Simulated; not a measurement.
Ag2O:
```xyz
6
Lattice="4.8120 0.0000 0.0000 0.0000 4.8120 0.0000 0.0000 0.0000 4.8120" Properties=species:S:1:pos:R:3 pbc="T T T"
Ag     1.2030     1.2030     3.6090
Ag     1.2030     3.6090     1.2030
Ag     3.6090     3.6090     3.6090
Ag     3.6090     1.2030     1.2030
O      0.0000     0.0000     0.0000
O      2.4060     2.4060     2.4060
```

Relaxed with PBE. Special points in fractions of this cell's reciprocal vectors: Γ (0.000, 0.000, 0.000); X (0.000, 0.500, 0.000); M (0.500, 0.500, 0.000); R (0.500, 0.500, 0.500).

Question: List the band energies nearest the Fermi level at these points for DFT-PBE with PAW potentials.

Answer: In eV from the Fermi level; about four levels below and three above (degenerate sets whole), none deeper than 8.9 eV; points with the same levels are listed once.

```json
[
 {"k": "Γ", "below": "-0.08 -0.03 -0.03 -0.03", "above": "2.20 2.20 6.98 6.98 6.98"},
 {"k": "X", "below": "-1.51 -1.51 -0.46 -0.46", "above": "1.98 1.98 4.75 4.75"},
 {"k": "M", "below": "-1.53 -1.53 -0.78 -0.78", "above": "2.09 2.09 3.65 3.65"},
 {"k": "R", "below": "-1.74 -0.67 -0.67 -0.67", "above": "2.69 2.69 2.69"}
]
```

Space group Pn-3m. The cell was relaxed with PBE under the symmetry of its start; of distortions, only those at the zone centre were tested. No spin polarisation was allowed. The measured gap is 1.20 eV (photoconductivity; temperature not stated; as given in Jiangang He, Cesare Franchini, Journal of Physics Condensed Matter (2017), arXiv:1706.08159), which this level misses. Spin–orbit coupling is left out wherever it is not named.

Potentials: the later of the program's two PAW sets.
